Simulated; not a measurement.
# AlHO (singlet): one geometry, many settings at distance Al1–O2 = 2.610 Å

Aim: run AlHO (singlet) at one geometry under a spread of methods and options, and see what each costs and gives.

Method: the settings change from run to run; program: unnamed code, Gaussian basis.

43 further runs of the same task are left out: 21 for a known fault of the program, 16 that didn't finish, 6 set aside as unsound or not needed.

### 1 The system

The geometry derives from a PBE0/def2-TZVP stationary point (not a proven minimum). One bond is set to the value named and the two fragments are kept rigid.

3 atoms, charge 0, spin multiplicity 1.

Atoms are counted from 1 here; the program's logs count them from 0.

Bond lengths: Al1–H3 1.568 Å.

### 2 NEVPT2(2,8)/6-31G

The input, in.yaml:

```yaml
crystal:
  periodic: [false, false, false]
  atoms:
    - {symbol: Al, position_ang: [0.000000, 0.000000, 0.347222]}
    - {symbol: O, position_ang: [0.000000, 0.000000, -2.262778]}
    - {symbol: H, position_ang: [0.000000, 0.000000, 1.915557]}
basis:
  gaussian: {orbitals: 6-31G}
correlation: {method: sc_nevpt2, electrons: all, active_space: {window: {electrons: 2, orbitals: 8}}}
```

Command:

```sh
dft run in.yaml --threads 1 --pin off --events-out ev --progress --plain --max-ram 2393MiB
```

Log (excerpt; [...] marks lines left out):

```text
Functional definition: HF
  name "HF"
  cite "Fock, Z. Phys. 61, 126 (1930) doi:10.1007/BF01340294"
  parent pbe
[...]
245 factors; integrals over basis functions are off by at most 1.9e-4 eV
[...]
mean field -8629.07509829 eV, -317.1126608648 hartree, gradient 2.6e-6 eV, S^2 0.000000; 11 other end points of the search recorded, 0 dependent functions left out; unrestricted orbitals would lower it
reference -8629.07509829 eV, -317.1126608648 hartree; 11, 11 occupied and 13, 13 virtual orbitals, 245 factors
state -8629.93210851 eV, -317.1441554098 hartree
state -8629.93210851 eV, -317.1441554098 hartree; corrected -8633.17042285 eV, -317.2631612667 hartree
WARN: 2 active orbitals are nearly empty or full. The corrections depend on them more than the energy does, and are more stable in an active space without them
Total energy: -8633.17042285 eV, -317.2631612667 hartree
```

It took 5.5 s on 1 thread of Arm Neoverse V1, shared host.

From the report: 38 determinants; active occupations 1.86, 0.12, 0.01, 0.01, 0.00, 0.00, 0.00, 0.00. 

### 3 MP2 on UHF/6-31++G**

Changes to in.yaml since step 2:

```diff
@@ -7,3 +7,4 @@
 basis:
-  gaussian: {orbitals: 6-31G}
-correlation: {method: sc_nevpt2, electrons: all, active_space: {window: {electrons: 2, orbitals: 8}}}
+  gaussian: {orbitals: "6-31++G**"}
+magnetization: {spin_polarized: true, initial_magnetization: 0}
+correlation: {method: mp2, electrons: outside_noble_gas}
```

Same command.

Log (excerpt; [...] marks lines left out):

```text
Functional definition: HF
  name "HF"
  cite "Fock, Z. Phys. 61, 126 (1930) doi:10.1007/BF01340294"
  parent pbe
[...]
403 factors; integrals over basis functions are off by at most 1.5e-3 eV
[...]
mean field -8631.18997480 eV, -317.1903811433 hartree, gradient 1.2e-6 eV, S^2 1.805542; 29 other end points of the search recorded, 0 dependent functions left out
6 core orbitals not correlated: weight in the atoms' cores, before any rotation towards them, 1.000 or more for the frozen orbitals, at most 0.000 for the correlated occupied ones
reference -8631.18997480 eV, -317.1903811433 hartree; 5, 5 occupied and 37, 37 virtual orbitals, 403 factors
second order -3.94981622 eV of doubles, -0.00000000 eV of singles
Total energy: -8635.13979103 eV, -317.3355342123 hartree
```

Run time: 3.8 s. Hardware: 1 thread of Arm Neoverse V1, shared host.

From the report: ⟨S²⟩ of the determinant 1.806 (pure singlet: 0.00). The determinant is far from a pure spin state, so its energy mixes those of several spin states (harmless only where they are near-degenerate, as at dissociation).

[end of part 1 of 3]
